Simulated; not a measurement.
**CO (triplet): one geometry, many settings**

What do other methods and options give for CO (triplet) at this geometry, and how long do they take?

Program: an electronic-structure code, Gaussian basis. Level of theory: the settings change from run to run. These are calculated values, not measurements.

10 further runs of the same task are left out: 4 that didn't finish, 6 set aside as unsound or not needed. Runs told in other sessions of the task aren't counted.

## 1. The system

The geometry is a PBE0/def2-TZVP stationary point (not a proven minimum).

2 atoms, charge 0, spin multiplicity 3.

Atoms are counted from 1 here; the program's logs count them from 0.

Bond lengths: O1–C2 1.196 Å.

## 2. CISDT/6-31G

The input, in.yaml:

```yaml
crystal:
  periodic: [false, false, false]
  atoms:
    - {symbol: O, position_ang: [0.000000, 0.000000, 0.000000]}
    - {symbol: C, position_ang: [0.000000, 0.000000, 1.195530]}
basis:
  gaussian: {orbitals: 6-31G}
magnetization: {spin_polarized: false, initial_magnetization: 2}
correlation: {active_space: {ras: {orbitals: [4, 2, 10], electrons: 10, max_holes: 3, max_particles: 3}, fixed_orbitals: true}}
accuracy: high
```

Run with:

```
> dft run in.yaml --threads 1 --pin off --events-out ev --progress --plain --max-ram 2393MiB
```

Standard output:

```text
Functional definition: HF
  name "HF"
  cite "Fock, Z. Phys. 61, 126 (1930) doi:10.1007/BF01340294"
  parent pbe
  exchange = exact_x
  correlation = 0
356 factors; integrals over basis functions are off by at most 2.4e-9 eV
mean field evaluation 1: about -3058.7902 eV, gradient 2.3e1 eV
mean field evaluation 2: about -3058.8013 eV, gradient 2.3e1 eV
mean field evaluation 4: about -3060.6017 eV, gradient 5.1e0 eV
mean field evaluation 8: about -3060.8348 eV, gradient 3.6e-1 eV
mean field evaluation 16: about -3060.8374 eV, gradient 2.7e-8 eV
mean field evaluation 32: about -3059.1777 eV, gradient 1.8e-1 eV
mean field evaluation 64: about -3059.2931 eV, gradient 8.1e-1 eV
mean field evaluation 96: about -3058.7858 eV, gradient 2.6e1 eV
mean field -3060.83737574 eV, -112.4836988484 hartree, gradient 2.9e-8 eV, S^2 2.000000; 7 other end points of the search recorded, 0 dependent functions left out
reference -3060.83737574 eV, -112.4836988484 hartree; 8, 6 occupied and 10, 12 virtual orbitals, 356 factors
state -3066.03758715 eV, -112.6748030929 hartree
Total energy: -3066.03758715 eV, -112.6748030929 hartree
```

Wall time 1.8 s (1 thread of Arm Neoverse V1, shared host).

From the report: 49,440 determinants.

## 3. CASSCF(4,5)/6-31G*

The input, in.yaml:

```yaml
crystal:
  periodic: [false, false, false]
  atoms:
    - {symbol: O, position_ang: [0.000000, 0.000000, 0.000000]}
    - {symbol: C, position_ang: [0.000000, 0.000000, 1.195530]}
basis:
  gaussian: {orbitals: "6-31G*"}
magnetization: {spin_polarized: false, initial_magnetization: 2}
correlation: {active_space: {window: {electrons: 4, orbitals: 5}}}
```

The command is unchanged.

Standard output:

```text
Functional definition: HF
  name "HF"
  cite "Fock, Z. Phys. 61, 126 (1930) doi:10.1007/BF01340294"
  parent pbe
  exchange = exact_x
  correlation = 0
272 factors; integrals over basis functions are off by at most 8.1e-4 eV
mean field evaluation 1: about -3060.2367 eV, gradient 2.3e1 eV
mean field evaluation 2: about -3060.2410 eV, gradient 2.3e1 eV
mean field evaluation 4: about -3061.9903 eV, gradient 5.5e0 eV
mean field evaluation 8: about -3062.2415 eV, gradient 3.6e-1 eV
mean field evaluation 16: about -3061.3216 eV, gradient 1.4e-1 eV
mean field evaluation 32: about -3060.6240 eV, gradient 2.0e-1 eV
mean field evaluation 64: about -3060.7366 eV, gradient 8.6e-1 eV
mean field evaluation 96: about -3060.6144 eV, gradient 7.1e-1 eV
mean field -3062.24362726 eV, -112.5353776387 hartree, gradient 8.5e-6 eV, S^2 2.000000; 10 other end points of the search recorded, 0 dependent functions left out
reference -3062.24362726 eV, -112.5353776387 hartree; 8, 6 occupied and 22, 24 virtual orbitals, 272 factors
state -3063.38890213 eV, -112.5774657136 hartree
Total energy: -3063.38890213 eV, -112.5774657136 hartree
```

It took 0.63 s on 1 thread of Arm Neoverse V1, shared host.

From the report: 100 determinants; active occupations 1.90, 1.00, 1.00, 0.10, 0.00.

## 4. BCCD on ROHF/6-31G

The input, in.yaml:

```yaml
crystal:
  periodic: [false, false, false]
  atoms:
    - {symbol: O, position_ang: [0.000000, 0.000000, 0.000000]}
    - {symbol: C, position_ang: [0.000000, 0.000000, 1.195530]}
basis:
  gaussian: {orbitals: 6-31G}
magnetization: {spin_polarized: false, initial_magnetization: 2}
correlation: {method: bccd, electrons: outside_noble_gas}
```

Launched as before.

Standard output:

```text
Functional definition: HF
  name "HF"
  cite "Fock, Z. Phys. 61, 126 (1930) doi:10.1007/BF01340294"
  parent pbe
  exchange = exact_x
  correlation = 0
203 factors; integrals over basis functions are off by at most 2.0e-4 eV
mean field evaluation 1: about -3058.7902 eV, gradient 2.3e1 eV
mean field evaluation 2: about -3058.8012 eV, gradient 2.3e1 eV
mean field evaluation 4: about -3060.6015 eV, gradient 5.1e0 eV
mean field evaluation 8: about -3060.8345 eV, gradient 3.6e-1 eV
mean field evaluation 16: about -3058.7893 eV, gradient 2.3e1 eV
mean field evaluation 32: about -3059.8629 eV, gradient 1.9e-6 eV
mean field evaluation 64: about -3059.7371 eV, gradient 9.4e-1 eV
mean field evaluation 96: about -3059.8608 eV, gradient 6.2e-1 eV
mean field evaluation 128: about -3059.8622 eV, gradient 3.8e-1 eV
mean field evaluation 160: about -3054.4526 eV, gradient 5.6e-3 eV
mean field evaluation 192: about -3060.8372 eV, gradient 1.9e-3 eV
mean field evaluation 224: about -3060.8372 eV, gradient 2.5e-2 eV
mean field evaluation 256: about -3059.8585 eV, gradient 9.1e-1 eV
mean field evaluation 288: about -3050.7659 eV, gradient 1.2e0 eV
mean field -3060.83716266 eV, -112.4836910179 hartree, gradient 1.9e-6 eV, S^2 2.000000; 7 other end points of the search recorded, 0 dependent functions left out
mean field evaluation 320: about -3061.2172 eV, gradient 7.8e-1 eV
determinant -3060.83716266 eV, -112.4836910179 hartree, with singles and doubles -3066.09269303 eV, -112.6768281965 hartree
determinant -3059.86291210 eV, -112.4478879702 hartree, with singles and doubles -3063.89702224 eV, -112.5961387835 hartree
determinant -3059.17756224 eV, -112.4227018271 hartree, with singles and doubles -3063.20692129 eV, -112.5707780411 hartree
2 core orbitals not correlated: weight in the atoms' cores, before any rotation towards them, 1.000 or more for the frozen orbitals, at most 0.000 for the correlated occupied ones
reference -3060.83716266 eV, -112.4836910179 hartree; 6, 4 occupied and 10, 12 virtual orbitals, 203 factors
second order -5.04807759 eV of doubles, -0.07479904 eV of singles
cycle   1  -5.21741828 eV  change    3.8e-2 eV  update   2.8e-2
cycle   2  -5.21957679 eV  change   -2.2e-3 eV  update   1.2e-2
cycle   3  -5.22751310 eV  change   -7.9e-3 eV  update   3.4e-3
cycle   4  -5.22405650 eV  change    3.5e-3 eV  update   1.6e-3
cycle   5  -5.22563830 eV  change   -1.6e-3 eV  update   8.9e-4
cycle   6  -5.22594860 eV  change   -3.1e-4 eV  update   3.1e-4
cycle   7  -5.22596164 eV  change   -1.3e-5 eV  update   1.4e-4
cycle   8  -5.22606855 eV  change   -1.1e-4 eV  update   6.7e-5
cycle   9  -5.22607552 eV  change   -7.0e-6 eV  update   2.5e-5
cycle  10  -5.22607060 eV  change    4.9e-6 eV  update   9.2e-6
cycle  11  -5.22607183 eV  change   -1.2e-6 eV  update   3.8e-6
WARN: the results are in doubt because among natural orbitals full CI differs from the method by -0.133 eV
Total energy: -3066.06323450 eV, -112.6757456155 hartree
In doubt: among natural orbitals full CI differs from the method by -0.133 eV
```

It took 0.75 s on 1 thread of Arm Neoverse V1, shared host.

From the report: correlation -5.2261 eV; largest double amplitude 0.12. The program marks this result as in doubt; its last lines say why.

## 5. NEVPT4(SD)(8,5)/cc-pVDZ

The input, in.yaml:

```yaml
crystal:
  periodic: [false, false, false]
  atoms:
    - {symbol: O, position_ang: [0.000000, 0.000000, 0.000000]}
    - {symbol: C, position_ang: [0.000000, 0.000000, 1.195530]}
basis:
  gaussian: {orbitals: cc-pVDZ}
magnetization: {spin_polarized: false, initial_magnetization: 2}
correlation: {method: fic_nevpt4_sd, electrons: outside_noble_gas, active_space: {window: {electrons: 8, orbitals: 5}}}
```

Launched as before.

Standard output:

```text
Functional definition: HF
  name "HF"
  cite "Fock, Z. Phys. 61, 126 (1930) doi:10.1007/BF01340294"
  parent pbe
  exchange = exact_x
  correlation = 0
262 factors; integrals over basis functions are off by at most 1.2e-3 eV
mean field evaluation 1: about -3060.5450 eV, gradient 2.2e1 eV
mean field evaluation 2: about -3060.5485 eV, gradient 2.2e1 eV
mean field evaluation 4: about -3062.2665 eV, gradient 5.4e0 eV
mean field evaluation 8: about -3062.5250 eV, gradient 3.7e-1 eV
mean field evaluation 16: about -3061.6315 eV, gradient 1.3e-1 eV
mean field evaluation 32: about -3060.9207 eV, gradient 2.1e-1 eV
mean field evaluation 64: about -3061.6273 eV, gradient 5.2e-1 eV
mean field evaluation 96: about -3062.5235 eV, gradient 5.2e-1 eV
mean field -3062.52736763 eV, -112.5458049049 hartree, gradient 2.5e-6 eV, S^2 2.000000; 10 other end points of the search recorded, 0 dependent functions left out
reference -3062.52736763 eV, -112.5458049049 hartree; 8, 6 occupied and 20, 22 virtual orbitals, 262 factors
state -3062.57237923 eV, -112.5474590506 hartree
state -3062.57237923 eV, -112.5474590506 hartree; corrected -3070.04471967 eV, -112.8220624970 hartree
state -3061.64677348 eV, -112.5134436665 hartree
state -3061.64677348 eV, -112.5134436665 hartree; corrected -3068.28383457 eV, -112.7573511629 hartree
state -3062.57237923 eV, -112.5474590506 hartree; corrected -3070.04471967 eV, -112.8220624970 hartree
WARN: 1 active orbitals are nearly empty or full. The corrections depend on them more than the energy does, and are more stable in an active space without them
Total energy: -3070.04471967 eV, -112.8220624970 hartree
```

Run time: 1.2 s. Hardware: 1 thread of Arm Neoverse V1, shared host.

From the report: 8 determinants; active occupations 2.00, 2.00, 2.00, 1.00, 1.00. 

## 6. CASSCF(2,5)/6-31G

The input, in.yaml:

```yaml
crystal:
  periodic: [false, false, false]
  atoms:
    - {symbol: O, position_ang: [0.000000, 0.000000, 0.000000]}
    - {symbol: C, position_ang: [0.000000, 0.000000, 1.195530]}
basis:
  gaussian: {orbitals: 6-31G}
magnetization: {spin_polarized: false, initial_magnetization: 2}
correlation: {active_space: {window: {electrons: 2, orbitals: 5}}}
output: {forces: true}
```

Same command.

Standard output:

```text
Functional definition: HF
  name "HF"
  cite "Fock, Z. Phys. 61, 126 (1930) doi:10.1007/BF01340294"
  parent pbe
  exchange = exact_x
  correlation = 0
203 factors; integrals over basis functions are off by at most 2.0e-4 eV
mean field evaluation 1: about -3058.7902 eV, gradient 2.3e1 eV
mean field evaluation 2: about -3058.8012 eV, gradient 2.3e1 eV
mean field evaluation 4: about -3060.6015 eV, gradient 5.1e0 eV
mean field evaluation 8: about -3060.8345 eV, gradient 3.6e-1 eV
mean field evaluation 16: about -3056.0487 eV, gradient 3.9e1 eV
mean field evaluation 32: about -3059.1776 eV, gradient 1.9e-5 eV
mean field evaluation 64: about -3059.1786 eV, gradient 1.4e-1 eV
mean field evaluation 96: about -3059.1776 eV, gradient 2.0e-6 eV
mean field -3060.83716266 eV, -112.4836910179 hartree, gradient 1.9e-6 eV, S^2 2.000000; 7 other end points of the search recorded, 0 dependent functions left out
reference -3060.83716266 eV, -112.4836910179 hartree; 8, 6 occupied and 10, 12 virtual orbitals, 203 factors
state -3060.88719745 eV, -112.4855297625 hartree
the calculation of the forces begins
Total energy: -3060.88719745 eV, -112.4855297625 hartree
Atom 0 at     0.000000     0.000000     0.000000 Å, force    -0.000000     0.000000    -0.970173 eV/Å
Atom 1 at     0.000000     0.000000     1.195530 Å, force     0.000000     0.000000     0.970173 eV/Å
Dipole moment:    -0.000000     0.000000     0.540308 e Å
```

It took 1.4 s on 1 thread of Arm Neoverse V1, shared host.

From the report: 25 determinants; active occupations 1.00, 1.00, 0.00, 0.00, 0.00.

## 7. HF (ROHF)/6-31G*

The input, in.yaml:

```yaml
crystal:
  periodic: [false, false, false]
  atoms:
    - {symbol: O, position_ang: [0.000000, 0.000000, 0.000000]}
    - {symbol: C, position_ang: [0.000000, 0.000000, 1.195530]}
basis:
  gaussian: {orbitals: "6-31G*"}
magnetization: {spin_polarized: false, initial_magnetization: 2}
hamiltonian: {xc: hf}
output: {orbitals: {seedname: orbitals}}
```

The command is unchanged.

Standard output:

```text
Functional definition: HF
  name "HF"
  cite "Fock, Z. Phys. 61, 126 (1930) doi:10.1007/BF01340294"
  parent pbe
  exchange = exact_x
  correlation = 0
272 factors; integrals over basis functions are off by at most 8.1e-4 eV
mean field evaluation 1: about -3060.2367 eV, gradient 2.3e1 eV
mean field evaluation 2: about -3060.2410 eV, gradient 2.3e1 eV
mean field evaluation 4: about -3061.9903 eV, gradient 5.5e0 eV
mean field evaluation 8: about -3062.2415 eV, gradient 3.6e-1 eV
mean field evaluation 16: about -3061.3058 eV, gradient 1.7e0 eV
mean field evaluation 32: about -3061.3254 eV, gradient 5.2e-1 eV
mean field evaluation 64: about -3060.6070 eV, gradient 1.5e0 eV
mean field -3062.24362726 eV, -112.5353776387 hartree, gradient 1.6e-5 eV, S^2 2.000000; 2 other end points of the search recorded, 0 dependent functions left out
reference -3062.24362726 eV, -112.5353776387 hartree; 8, 6 occupied and 22, 24 virtual orbitals, 272 factors
Total energy: -3062.24362726 eV, -112.5353776387 hartree
```

Run time: 0.18 s. Hardware: 1 thread of Arm Neoverse V1, shared host.

[end of part 1 of 2]
